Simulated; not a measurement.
System: antiferromagnetic bcc Cr. Method: HSE06-D3(BJ) (plane waves, PAW).

Numerical settings: plane-wave cutoff 460 eV, 10×10×10 k mesh, Fermi–Dirac smearing 0.05 eV, spin-polarised with opposed moments, scalar-relativistic PAW data made under PBE.

Pressure at four volumes; x = ln(V/13.441 Å³). One pressure is withheld.

```json
[
 {"V (Å³/atom)": "12.556", "x": "-0.0681", "P (GPa)": "?"},
 {"V (Å³/atom)": "12.736", "x": "-0.0539", "P (GPa)": "6.64"},
 {"V (Å³/atom)": "13.441", "x": "0.0000", "P (GPa)": "-0.29"},
 {"V (Å³/atom)": "14.077", "x": "0.0462", "P (GPa)": "-4.83"}
]
```

### Question
Pass a parabola P(x) through the three rows shown, estimate the bulk modulus and its pressure derivative near zero pressure, and predict the withheld pressure.

### Answer
Slopes between the rows: (-0.29 − (6.64))/(0.0000 − (-0.0539)) = -128.57 and (-4.83 − (-0.29))/(0.0462 − (0.0000)) = -98.27 GPa. Their difference over the span 0.1001 is c = 30.30/0.1001 = 302.7 GPa, so P(x) = 6.64 + (-128.57)(x − (-0.0539)) + 302.7 (x − (-0.0539))(x − (0.0000)). At the middle row B = −dP/dx = −[-128.57 + 302.7 × 0.0539] = 112.3 GPa, and B′ = dB/dP = 2c/B = 5.4. At x = -0.0681 the parabola gives 8.76 GPa; the run gives 8.81 GPa. The Birch–Murnaghan fit to the energies at all volumes has B0 = 113 GPa and B′ = 5.3.

Measured, for comparison: bulk modulus 194 GPa (corrected for temperature and zero-point phonon effects, our sources range from 174 to 205; as tabulated in Levämäki et al. (2014), arXiv:1402.3671). Computed (rounded) less measured: bulk modulus not scored (sources differ).

Note: the cell is over a tenth larger in volume than the published one. The run holds opposed moments of about 3 μB per atom, far above those measured in chromium, and such large moments expand and soften the lattice; the commensurate order stands in for chromium's spin-density wave, and the size of the moments varies much between levels; the collinear magnetic order is the start's and need not be the measured one.

The program is an electronic-structure code.
